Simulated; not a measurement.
# CHOSi (doublet): correlated methods under varied settings

Aim: run CHOSi (doublet) at one geometry under a spread of methods and options, and see what each costs and gives.

Method: the settings change from run to run; program: unnamed code, Gaussian basis.

17 further runs of the same task are left out: 5 that didn't finish, 12 set aside as unsound or not needed.

**1. The system**

The geometry is a PBE0/def2-TZVP stationary point (not a proven minimum).

4 atoms, charge 0, spin multiplicity 2.

Atoms are counted from 1 here; the program's logs count them from 0.

Bond lengths: O1–C2 1.331 Å, O1–Si3 1.857 Å, C2–Si3 1.748 Å, C2–H4 1.085 Å. Angles: C2–O1–Si3 64.0°, O1–C2–Si3 72.8°, O1–C2–H4 121.1°, Si3–C2–H4 166.2°, O1–Si3–C2 43.2°.

**2. MRCISD+Q(relaxed)(1,7)/6-31G**

Contents of in.yaml:

```yaml
crystal:
  periodic: [false, false, false]
  atoms:
    - {symbol: O, position_ang: [0.000000, -0.668907, 0.842254]}
    - {symbol: C, position_ang: [0.000000, 0.660489, 0.770206]}
    - {symbol: Si, position_ang: [0.000000, 0.053019, -0.869044]}
    - {symbol: H, position_ang: [0.000000, 1.270023, 1.668016]}
basis:
  gaussian: {orbitals: 6-31G}
magnetization: {spin_polarized: false, initial_magnetization: 1}
correlation: {method: fic_mrcisd_q_relaxed, electrons: outside_noble_gas, active_space: {window: {electrons: 1, orbitals: 7}}}
```

Run with:

```sh
$ dft run in.yaml --threads 1 --pin off --events-out ev --progress --plain --max-ram 2393MiB
```

Log:

```text
Functional definition: HF
  name "HF"
  cite "Fock, Z. Phys. 61, 126 (1930) doi:10.1007/BF01340294"
  parent pbe
  exchange = exact_x
  correlation = 0
374 factors; integrals over basis functions are off by at most 2.4e-4 eV
mean field evaluation 1: about -10937.9863 eV, gradient 2.6e1 eV
mean field evaluation 2: about -10937.9960 eV, gradient 2.6e1 eV
mean field evaluation 4: about -10939.7597 eV, gradient 2.3e0 eV
mean field evaluation 8: about -10939.7907 eV, gradient 8.6e-3 eV
mean field evaluation 16: about -10939.7031 eV, gradient 1.7e0 eV
mean field evaluation 32: about -10939.7907 eV, gradient 1.4e-6 eV
mean field -10939.79069407 eV, -402.0298927508 hartree, gradient 1.4e-6 eV, S^2 0.750000; 3 other end points of the search recorded, 0 dependent functions left out
reference -10939.79069407 eV, -402.0298927508 hartree; 15, 14 occupied and 18, 19 virtual orbitals, 374 factors
state -10939.79069407 eV, -402.0298927508 hartree
contracted CI cycle   1: correlation 0.00000000 eV, 0.0000000000 hartree, residual 2.29e1 eV
contracted CI cycle   2: correlation -6.36382679 eV, -0.2338663211 hartree, residual 4.16e0 eV
contracted CI cycle   3: correlation -6.68745907 eV, -0.2457595878 hartree, residual 1.31e0 eV
contracted CI cycle   4: correlation -6.71705772 eV, -0.2468473182 hartree, residual 4.46e-1 eV
contracted CI cycle   5: correlation -6.72127436 eV, -0.2470022768 hartree, residual 1.58e-1 eV
contracted CI cycle   6: correlation -6.72177341 eV, -0.2470206166 hartree, residual 5.02e-2 eV
contracted CI cycle   7: correlation -6.72182849 eV, -0.2470226408 hartree, residual 1.69e-2 eV
contracted CI cycle   8: correlation -6.72183443 eV, -0.2470228590 hartree, residual 5.13e-3 eV
contracted CI cycle   9: correlation -6.72183502 eV, -0.2470228808 hartree, residual 1.60e-3 eV
contracted CI cycle  10: correlation -6.72183509 eV, -0.2470228832 hartree, residual 6.52e-4 eV
state -10939.79069407 eV, -402.0298927508 hartree; corrected -10947.28897473 eV, -402.3054494822 hartree
WARN: 6 active orbitals are nearly empty or full. The corrections depend on them more than the energy does, and are more stable in an active space without them
Total energy: -10947.28897473 eV, -402.3054494822 hartree
```

Run time: 1.5 s. Hardware: 1 thread of Arm Neoverse V2, shared host.

From the report: 2 determinants; active occupations 1.00, 0.00, 0.00, 0.00, 0.00, 0.00, 0.00. The report marks this result as in doubt.

**3. NEVPT4(SD)(9,6)/STO-3G**

Edit in.yaml of step 2 so:

```diff
@@ -8,4 +8,5 @@
 basis:
-  gaussian: {orbitals: 6-31G}
+  gaussian: {orbitals: STO-3G}
 magnetization: {spin_polarized: false, initial_magnetization: 1}
-correlation: {method: fic_mrcisd_q_relaxed, electrons: outside_noble_gas, active_space: {window: {electrons: 1, orbitals: 7}}}
+correlation: {method: fic_nevpt4_sd, electrons: outside_noble_gas, active_space: {window: {electrons: 9, orbitals: 6}}}
+scf: {lower_state_search: off}
```

The command is unchanged.

Log:

```text
Functional definition: HF
  name "HF"
  cite "Fock, Z. Phys. 61, 126 (1930) doi:10.1007/BF01340294"
  parent pbe
  exchange = exact_x
  correlation = 0
these checks for a lower state are left out or cut short: stability, starts, cluster_reference, orbital_swaps, neighbouring_geometries, increment
251 factors; integrals over basis functions are off by at most 2.7e-5 eV
mean field evaluation 1: about -10809.2396 eV, gradient 2.1e1 eV
mean field evaluation 2: about -10809.3255 eV, gradient 2.1e1 eV
mean field evaluation 4: about -10811.2788 eV, gradient 1.7e0 eV
mean field evaluation 8: about -10811.3403 eV, gradient 1.6e-1 eV
mean field evaluation 16: about -10811.3395 eV, gradient 1.7e-6 eV
mean field -10811.33951025 eV, -397.3093988124 hartree, gradient 1.7e-6 eV, S^2 0.750000; 0 other end points of the search recorded, 0 dependent functions left out
reference -10811.33951025 eV, -397.3093988124 hartree; 15, 14 occupied and 5, 6 virtual orbitals, 251 factors
state -10812.19762920 eV, -397.3409341022 hartree
state -10812.19762920 eV, -397.3409341022 hartree; corrected -10815.88730260 eV, -397.4765270988 hartree
Total energy: -10815.88730260 eV, -397.4765270988 hartree
Checks for a lower state left out: stability, starts, cluster_reference, orbital_swaps, neighbouring_geometries, increment
```

It took 0.48 s on 1 thread of Arm Neoverse V2, shared host.

From the report: 45 determinants; active occupations 2.00, 2.00, 1.99, 1.89, 1.00, 0.11.

**4. CCSD on UHF/cc-pVDZ**

Contents of in.yaml:

```yaml
crystal:
  periodic: [false, false, false]
  atoms:
    - {symbol: O, position_ang: [0.000000, -0.668907, 0.842254]}
    - {symbol: C, position_ang: [0.000000, 0.660489, 0.770206]}
    - {symbol: Si, position_ang: [0.000000, 0.053019, -0.869044]}
    - {symbol: H, position_ang: [0.000000, 1.270023, 1.668016]}
basis:
  gaussian: {orbitals: cc-pVDZ}
magnetization: {spin_polarized: true, initial_magnetization: 1}
correlation: {method: ccsd, electrons: outside_noble_gas}
scf: {lower_state_search: light}
```

Launched as before.

Log:

```text
Functional definition: HF
  name "HF"
  cite "Fock, Z. Phys. 61, 126 (1930) doi:10.1007/BF01340294"
  parent pbe
  exchange = exact_x
  correlation = 0
488 factors; integrals over basis functions are off by at most 1.1e-3 eV
mean field evaluation 1: about -10940.9304 eV, gradient 2.0e1 eV
mean field evaluation 2: about -10941.0195 eV, gradient 2.0e1 eV
mean field evaluation 4: about -10942.9814 eV, gradient 2.2e0 eV
mean field evaluation 8: about -10943.0281 eV, gradient 3.3e-1 eV
mean field evaluation 16: about -10943.0330 eV, gradient 2.2e-6 eV
mean field evaluation 32: about -10943.0243 eV, gradient 2.3e-1 eV
mean field evaluation 64: about -10940.8278 eV, gradient 2.5e0 eV
mean field evaluation 96: about -10940.3430 eV, gradient 1.2e-2 eV
mean field evaluation 128: about -10939.4273 eV, gradient 3.6e-1 eV
mean field evaluation 160: about -10938.9310 eV, gradient 3.5e0 eV
mean field -10943.03303429 eV, -402.1490465558 hartree, gradient 2.2e-6 eV, S^2 0.764135; 6 other end points of the search recorded, 0 dependent functions left out
determinant -10943.03303429 eV, -402.1490465558 hartree, with singles and doubles -10954.06528431 eV, -402.5544742663 hartree
determinant -10940.34309369 eV, -402.0501930624 hartree, with singles and doubles -10951.32833742 eV, -402.4538933231 hartree
7 core orbitals not correlated: weight in the atoms' cores, before any rotation towards them, 1.000 or more for the frozen orbitals, at most 0.000 for the correlated occupied ones
reference -10943.03303429 eV, -402.1490465558 hartree; 8, 7 occupied and 36, 37 virtual orbitals, 488 factors
second order -10.45549008 eV of doubles, -0.00000000 eV of singles
cycle   1  -11.03352881 eV  change   -1.3e-3 eV  update   4.5e-3
cycle   2  -11.03474742 eV  change   -1.2e-3 eV  update   3.8e-3
cycle   3  -11.03381460 eV  change    9.3e-4 eV  update   2.5e-3
cycle   4  -11.03592091 eV  change   -2.1e-3 eV  update   6.8e-4
cycle   5  -11.03644295 eV  change   -5.2e-4 eV  update   3.0e-4
cycle   6  -11.03659666 eV  change   -1.5e-4 eV  update   1.0e-4
cycle   7  -11.03660157 eV  change   -4.9e-6 eV  update   4.8e-5
cycle   8  -11.03650410 eV  change    9.7e-5 eV  update   1.7e-5
cycle   9  -11.03649541 eV  change    8.7e-6 eV  update   6.3e-6
Total energy: -10954.06952970 eV, -402.5546302814 hartree
```

It took 2.5 s on 1 thread of Arm Neoverse V2, shared host.

From the report: ⟨S²⟩ of the determinant 0.764 (pure doublet: 0.75); correlation -11.0365 eV; T1 0.027; largest double amplitude 0.06.

**5. BCCD(T) on UHF/6-31G**

Edit in.yaml of step 4 so:

```diff
@@ -8,5 +8,6 @@
 basis:
-  gaussian: {orbitals: cc-pVDZ}
+  gaussian: {orbitals: 6-31G}
 magnetization: {spin_polarized: true, initial_magnetization: 1}
-correlation: {method: ccsd, electrons: outside_noble_gas}
+correlation: {method: bccd_t, electrons: valence}
 scf: {lower_state_search: light}
+output: {forces: true}
```

Same command.

Log:

```text
Functional definition: HF
  name "HF"
  cite "Fock, Z. Phys. 61, 126 (1930) doi:10.1007/BF01340294"
  parent pbe
  exchange = exact_x
  correlation = 0
374 factors; integrals over basis functions are off by at most 2.4e-4 eV
mean field evaluation 1: about -10938.0772 eV, gradient 1.9e1 eV
mean field evaluation 2: about -10938.0872 eV, gradient 1.9e1 eV
mean field evaluation 4: about -10939.8503 eV, gradient 1.7e0 eV
mean field evaluation 8: about -10939.8905 eV, gradient 2.5e-1 eV
mean field evaluation 16: about -10938.9251 eV, gradient 1.6e1 eV
mean field evaluation 32: about -10939.8907 eV, gradient 2.5e-1 eV
mean field evaluation 64: about -10937.1470 eV, gradient 8.6e-2 eV
mean field evaluation 96: about -10937.3349 eV, gradient 9.6e-2 eV
mean field evaluation 128: about -10936.9207 eV, gradient 1.8e0 eV
mean field evaluation 160: about -10938.5485 eV, gradient 2.7e0 eV
mean field evaluation 192: about -10936.4730 eV, gradient 6.6e-1 eV
mean field -10939.89372447 eV, -402.0336790479 hartree, gradient 1.2e-6 eV, S^2 0.762372; 8 other end points of the search recorded, 0 dependent functions left out
determinant -10939.89372447 eV, -402.0336790479 hartree, with singles and doubles -10947.23785692 eV, -402.3035709375 hartree
determinant -10937.33546284 eV, -401.9396646671 hartree, with singles and doubles -10944.04134176 eV, -402.1861011719 hartree
determinant -10937.15119685 eV, -401.9328930169 hartree, with singles and doubles -10944.40819651 eV, -402.1995828354 hartree
determinant -10937.13326284 eV, -401.9322339542 hartree, with singles and doubles -10944.40633678 eV, -402.1995144915 hartree
determinant -10937.03327440 eV, -401.9285594468 hartree, with singles and doubles -10944.09922019 eV, -402.1882281650 hartree
determinant -10936.54365616 eV, -401.9105663084 hartree, with singles and doubles -10943.97306433 eV, -402.1835920227 hartree
7 core orbitals not correlated: weight in the atoms' cores, before any rotation towards them, 1.000 or more for the frozen orbitals, at most 0.000 for the correlated occupied ones
reference -10939.89372447 eV, -402.0336790479 hartree; 8, 7 occupied and 18, 19 virtual orbitals, 374 factors
second order -6.95559209 eV of doubles, -0.00000000 eV of singles
cycle   1  -7.29521337 eV  change    4.9e-2 eV  update   2.4e-2
cycle   2  -7.30131129 eV  change   -6.1e-3 eV  update   9.8e-3
cycle   3  -7.30598236 eV  change   -4.7e-3 eV  update   5.7e-3
cycle   4  -7.30069238 eV  change    5.3e-3 eV  update   4.2e-3
cycle   5  -7.30192555 eV  change   -1.2e-3 eV  update   2.9e-3
cycle   6  -7.30105867 eV  change    8.7e-4 eV  update   1.5e-3
cycle   7  -7.30024693 eV  change    8.1e-4 eV  update   5.2e-4
cycle   8  -7.30028155 eV  change   -3.5e-5 eV  update   2.6e-4
cycle   9  -7.30018270 eV  change    9.9e-5 eV  update   9.5e-5
cycle  10  -7.30016667 eV  change    1.6e-5 eV  update   4.2e-5
cycle  11  -7.30017056 eV  change   -3.9e-6 eV  update   1.9e-5
cycle  12  -7.30017017 eV  change    3.9e-7 eV  update   7.8e-6
cycle  13  -7.30016897 eV  change    1.2e-6 eV  update   3.2e-6
cycle  14  -7.30017007 eV  change   -1.1e-6 eV  update   1.5e-6
cycle  15  -7.30016956 eV  change    5.1e-7 eV  update   6.4e-7
cycle  16  -7.30016982 eV  change   -2.6e-7 eV  update   2.6e-7
cycle  17  -7.30016964 eV  change    1.8e-7 eV  update   1.4e-7
perturbative correction -0.31830117 eV, -0.0116973524 hartree
the calculation of the forces begins
Total energy: -10947.51219529 eV, -402.3136526865 hartree
Atom 0 at     0.000000    -0.668907     0.842254 Å, force    -0.000000    -3.828528     2.304053 eV/Å
Atom 1 at     0.000000     0.660489     0.770206 Å, force     0.000000     3.425343     2.032043 eV/Å
Atom 2 at     0.000000     0.053019    -0.869044 Å, force    -0.000000     0.178939    -4.386313 eV/Å
Atom 3 at     0.000000     1.270023     1.668016 Å, force    -0.000000     0.224245     0.050218 eV/Å
Dipole moment:    -0.000000     0.358143    -0.044794 e Å
```

Wall time 3 s (1 thread of Arm Neoverse V2, shared host).

From the report: ⟨S²⟩ of the determinant 0.762 (pure doublet: 0.75); correlation -7.6185 eV; largest double amplitude 0.06.

**6. CCSD on ROHF/cc-pVDZ**

Contents of in.yaml:

```yaml
crystal:
  periodic: [false, false, false]
  atoms:
    - {symbol: O, position_ang: [0.000000, -0.668907, 0.842254]}
    - {symbol: C, position_ang: [0.000000, 0.660489, 0.770206]}
    - {symbol: Si, position_ang: [0.000000, 0.053019, -0.869044]}
    - {symbol: H, position_ang: [0.000000, 1.270023, 1.668016]}
basis:
  gaussian: {orbitals: cc-pVDZ}
magnetization: {spin_polarized: false, initial_magnetization: 1}
correlation: {method: ccsd, electrons: outside_noble_gas}
```

The command is unchanged.

Log:

```text
Functional definition: HF
  name "HF"
  cite "Fock, Z. Phys. 61, 126 (1930) doi:10.1007/BF01340294"
  parent pbe
  exchange = exact_x
  correlation = 0
488 factors; integrals over basis functions are off by at most 1.1e-3 eV
mean field evaluation 1: about -10940.8650 eV, gradient 2.7e1 eV
mean field evaluation 2: about -10940.9526 eV, gradient 2.7e1 eV
mean field evaluation 4: about -10942.8484 eV, gradient 3.2e0 eV
mean field evaluation 8: about -10942.8906 eV, gradient 2.4e-1 eV
mean field evaluation 16: about -10940.8635 eV, gradient 2.7e1 eV
mean field evaluation 32: about -10942.8189 eV, gradient 1.7e0 eV
mean field evaluation 64: about -10940.5383 eV, gradient 7.4e-4 eV
mean field evaluation 96: about -10938.9492 eV, gradient 3.1e0 eV
mean field evaluation 128: about -10940.5368 eV, gradient 5.4e-1 eV
mean field evaluation 160: about -10939.1666 eV, gradient 9.1e-1 eV
mean field -10942.89146454 eV, -402.1438439636 hartree, gradient 2.8e-6 eV, S^2 0.750000; 5 other end points of the search recorded, 0 dependent functions left out
mean field evaluation 192: about -10942.8694 eV, gradient 1.1e0 eV
mean field evaluation 224: about -10940.3380 eV, gradient 3.8e-1 eV
determinant -10942.89146454 eV, -402.1438439636 hartree, with singles and doubles -10954.05787613 eV, -402.5542020207 hartree
determinant -10940.53834567 eV, -402.0573684402 hartree, with singles and doubles -10952.14572233 eV, -402.4839316647 hartree
determinant -10940.24950085 eV, -402.0467535887 hartree, with singles and doubles -10951.32638534 eV, -402.4538215857 hartree
7 core orbitals not correlated: weight in the atoms' cores, before any rotation towards them, 1.000 or more for the frozen orbitals, at most 0.000 for the correlated occupied ones
reference -10942.89146454 eV, -402.1438439636 hartree; 8, 7 occupied and 36, 37 virtual orbitals, 488 factors
second order -10.59304004 eV of doubles, -0.08029880 eV of singles
cycle   1  -11.16764848 eV  change   -1.2e-3 eV  update   3.7e-3
cycle   2  -11.16812419 eV  change   -4.8e-4 eV  update   3.1e-3
cycle   3  -11.16714393 eV  change    9.8e-4 eV  update   2.1e-3
cycle   4  -11.16932333 eV  change   -2.2e-3 eV  update   7.1e-4
cycle   5  -11.16953309 eV  change   -2.1e-4 eV  update   3.7e-4
cycle   6  -11.16939005 eV  change    1.4e-4 eV  update   1.4e-4
cycle   7  -11.16935264 eV  change    3.7e-5 eV  update   6.4e-5
cycle   8  -11.16925674 eV  change    9.6e-5 eV  update   1.5e-5
cycle   9  -11.16924613 eV  change    1.1e-5 eV  update   6.8e-6
Total energy: -10954.06071067 eV, -402.5543061881 hartree
```

Wall time 3.2 s (1 thread of Arm Neoverse V2, shared host).

From the report: correlation -11.1692 eV; T1 0.027; largest double amplitude 0.06.

**7. BCCD on ROHF/cc-pVDZ**

Edit in.yaml of step 6 so:

```diff
@@ -8,4 +8,5 @@
 basis:
-  gaussian: {orbitals: cc-pVDZ}
+  gaussian: {orbitals: cc-pVDZ, point_charges: [{charge: 1.00, position_ang: [3.621, -0.197, -0.844]}]}
 magnetization: {spin_polarized: false, initial_magnetization: 1}
-correlation: {method: ccsd, electrons: outside_noble_gas}
+correlation: {method: bccd, electrons: outside_noble_gas, diis_vectors: 12}
+scf: {lower_state_search: light}
```

Launched as before.

Log:

```text
Functional definition: HF
  name "HF"
  cite "Fock, Z. Phys. 61, 126 (1930) doi:10.1007/BF01340294"
  parent pbe
  exchange = exact_x
  correlation = 0
488 factors; integrals over basis functions are off by at most 1.1e-3 eV
mean field evaluation 1: about -10941.0437 eV, gradient 2.7e1 eV
mean field evaluation 2: about -10941.1323 eV, gradient 2.7e1 eV
mean field evaluation 4: about -10942.9814 eV, gradient 3.1e0 eV
mean field evaluation 8: about -10943.0317 eV, gradient 5.4e-1 eV
mean field evaluation 16: about -10943.0419 eV, gradient 2.0e-6 eV
mean field evaluation 32: about -10943.0410 eV, gradient 1.0e-1 eV
mean field evaluation 64: about -10943.0415 eV, gradient 1.1e-1 eV
mean field evaluation 96: about -10940.7662 eV, gradient 9.6e-4 eV
mean field evaluation 128: about -10939.2755 eV, gradient 7.0e-4 eV
mean field evaluation 160: about -10941.1966 eV, gradient 9.3e0 eV
mean field evaluation 192: about -10940.2577 eV, gradient 4.9e-2 eV
mean field evaluation 224: about -10940.2567 eV, gradient 1.3e-1 eV
mean field -10943.04189362 eV, -402.1493721305 hartree, gradient 2.1e-6 eV, S^2 0.750000; 5 other end points of the search recorded, 0 dependent functions left out
mean field evaluation 256: about -10943.2589 eV, gradient 1.6e-1 eV
determinant -10943.04189362 eV, -402.1493721305 hartree, with singles and doubles -10954.23008530 eV, -402.5605305909 hartree
determinant -10940.76624192 eV, -402.0657434730 hartree, with singles and doubles -10952.37685291 eV, -402.4924255568 hartree
7 core orbitals not correlated: weight in the atoms' cores, before any rotation towards them, 1.000 or more for the frozen orbitals, at most 0.000 for the correlated occupied ones
reference -10943.04189362 eV, -402.1493721305 hartree; 8, 7 occupied and 36, 37 virtual orbitals, 488 factors
second order -10.61478308 eV of doubles, -0.08144038 eV of singles
cycle   1  -11.14643201 eV  change    4.2e-2 eV  update   2.1e-2
cycle   2  -11.15379433 eV  change   -7.4e-3 eV  update   1.0e-2
cycle   3  -11.15813126 eV  change   -4.3e-3 eV  update   3.5e-3
cycle   4  -11.15404782 eV  change    4.1e-3 eV  update   2.1e-3
cycle   5  -11.15460436 eV  change   -5.6e-4 eV  update   1.7e-3
cycle   6  -11.15623449 eV  change   -1.6e-3 eV  update   9.4e-4
cycle   7  -11.15595192 eV  change    2.8e-4 eV  update   7.5e-4
cycle   8  -11.15626325 eV  change   -3.1e-4 eV  update   4.6e-4
cycle   9  -11.15627333 eV  change   -1.0e-5 eV  update   1.7e-4
cycle  10  -11.15628511 eV  change   -1.2e-5 eV  update   5.8e-5
cycle  11  -11.15628993 eV  change   -4.8e-6 eV  update   2.2e-5
cycle  12  -11.15629176 eV  change   -1.8e-6 eV  update   1.0e-5
Total energy: -10954.19818538 eV, -402.5593582907 hartree
```

Run time: 4 s. Hardware: 1 thread of Arm Neoverse V2, shared host.

From the report: correlation -11.1563 eV; largest double amplitude 0.06.

**8. MP2 on UHF/STO-3G**

Contents of in.yaml:

```yaml
crystal:
  periodic: [false, false, false]
  atoms:
    - {symbol: O, position_ang: [0.000000, -0.668907, 0.842254]}
    - {symbol: C, position_ang: [0.000000, 0.660489, 0.770206]}
    - {symbol: Si, position_ang: [0.000000, 0.053019, -0.869044]}
    - {symbol: H, position_ang: [0.000000, 1.270023, 1.668016]}
basis:
  gaussian: {orbitals: STO-3G}
magnetization: {spin_polarized: true, initial_magnetization: 1}
correlation: {method: mp2, electrons: valence}
output: {forces: true}
```

Same command.

Log:

```text
Functional definition: HF
  name "HF"
  cite "Fock, Z. Phys. 61, 126 (1930) doi:10.1007/BF01340294"
  parent pbe
  exchange = exact_x
  correlation = 0
251 factors; integrals over basis functions are off by at most 2.7e-5 eV
mean field evaluation 1: about -10809.4305 eV, gradient 1.5e1 eV
mean field evaluation 2: about -10809.5171 eV, gradient 1.5e1 eV
mean field evaluation 4: about -10811.2975 eV, gradient 1.3e0 eV
mean field evaluation 8: about -10811.4013 eV, gradient 2.4e-1 eV
mean field evaluation 16: about -10811.4110 eV, gradient 2.2e-6 eV
mean field evaluation 32: about -10811.4153 eV, gradient 9.0e-2 eV
mean field -10811.42435374 eV, -397.3125167532 hartree, gradient 1.9e-6 eV, S^2 0.994923; 2 other end points of the search recorded, 0 dependent functions left out
7 core orbitals not correlated: weight in the atoms' cores, before any rotation towards them, 1.000 or more for the frozen orbitals, at most 0.000 for the correlated occupied ones
reference -10811.42435374 eV, -397.3125167532 hartree; 8, 7 occupied and 5, 6 virtual orbitals, 251 factors
second order -3.34322856 eV of doubles, -0.00000000 eV of singles
the calculation of the forces begins
Total energy: -10814.76758229 eV, -397.4353781365 hartree
Atom 0 at     0.000000    -0.668907     0.842254 Å, force     0.000000    -0.475197    -0.914066 eV/Å
Atom 1 at     0.000000     0.660489     0.770206 Å, force    -0.000000    -1.210108    -4.059023 eV/Å
Atom 2 at     0.000000     0.053019    -0.869044 Å, force     0.000000     0.955606     4.266210 eV/Å
Atom 3 at     0.000000     1.270023     1.668016 Å, force     0.000000     0.729699     0.706878 eV/Å
Dipole moment:    -0.000000     0.170558    -0.203332 e Å
```

Wall time 0.27 s (1 thread of Arm Neoverse V2, shared host).

From the report: ⟨S²⟩ of the determinant 0.995 (pure doublet: 0.75).

(Part 1 of 2 ends here.)
